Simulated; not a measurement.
With DFT-r²SCAN+D4 with PAW potentials, V in the bcc (W type) structure (Im-3m) relaxes to a = 2.976 Å.

Electronic character: metallic (no gap). The magnetic state found is non-magnetic (starting moments vanished).

Measured, for comparison: a (Å) 3.021 [static lattice; 0 K; as given in Daniel Mejia-Rodriguez, S. B. Trickey, Physical review. B. (2018), arXiv:1807.09216] against 2.976. The calculation is for a static lattice.

The cell was relaxed with r²SCAN+D4 under the symmetry of its start. The workflow began spin-polarised and lost its moments. The pairwise dispersion correction was not fitted to metals.

Potentials: the later of the program's two PAW sets.
